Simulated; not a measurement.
In LDA in a plane-wave PAW code, SnSe in the orthorhombic phase (Pnma; Sn on 4c, Se on 4c) relaxes to a = 11.333 Å, b = 4.117 Å, c = 4.313 Å. Its formation energy from the elements is -0.43 eV/atom, with no fitted shifts.

It is gapped at this level: 0.33 eV (indirect). The electron mass is 0.050, 0.13, 0.49 mₑ (principal values). The hole mass is 0.11, 0.24, 0.51 mₑ (principal values).

An equation-of-state fit gives a bulk modulus of 397 kbar. The elastic constants imply a Debye temperature near 216 K. Without the LO–TO term the highest mode at Γ lies at 181 cm^-1.

Measured, for comparison: gap (eV) 0.91 [compiled measured gap; temperature not stated; as given in Manish Kothakonda, Aaron D. Kaplan, Eric B. Isaacs et al., ACS Materials Au (2022), arXiv:2208.02841] against 0.33 (no spin–orbit coupling). The calculation is for a static lattice.

Symmetry was held in the LDA relaxation. A crystal of weakly bound layers computed without a dispersion correction: the cell and the soft elastic constants depend strongly on that. The references are the lowest solids computed at this level, not always the standard phases. Scalar-relativistic: spin–orbit coupling is off unless named, which matters more the heavier the elements.

Potentials: the earlier of the program's two PAW sets. The files were generated under PBE; for other functionals the program regenerates the frozen cores, and for LDA and PBEsol the local potential too.
